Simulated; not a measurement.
**Question.** FeAs2 in space group Pnnm (No. 58; Fe on 2a, As on 4g) is relaxed with PBE in a plane-wave PAW code. What lattice parameters of the conventional cell result?

**Answer.** a = 5.303 Å, b = 5.989 Å, c = 2.887 Å.

**Question.** Give the free coordinates with the occupied sites.

**Answer.** In one choice of origin and axes:

| atom | site | symmetry | x | y | z |
|---|---|---|---|---|---|
| Fe | 2a | ..2/m | 0.0000 | 0.0000 | 0.0000 |
| As | 4g | ..m | 0.1790 | 0.3610 | 0.0000 |

**Question.** Is it a metal or does it have a gap at this level?

**Answer.** A gap of 0.27 eV, indirect.

Measured, for comparison: gap (eV) 0.22 [transport: resistivity; temperature not stated; as given in A. Pishtshev, P. Rubin, Physical review. B. (2016), arXiv:1603.02958] against 0.27 (no spin–orbit coupling). The calculation is for a static lattice.

The workflow started from a Materials Project entry (that database holds measured and hypothetical structures alike); the Crystallography Open Database files this formula in space group No. 58, but the cells were not matched. Its standing as an ambient phase is unchecked. The cell was relaxed with PBE under the symmetry of its start; whether a distortion lowers the energy is not shown. The run is not spin-polarised. Scalar-relativistic: spin–orbit coupling is off unless named, which matters more the heavier the elements.

Potentials: the later of the program's two PAW sets.
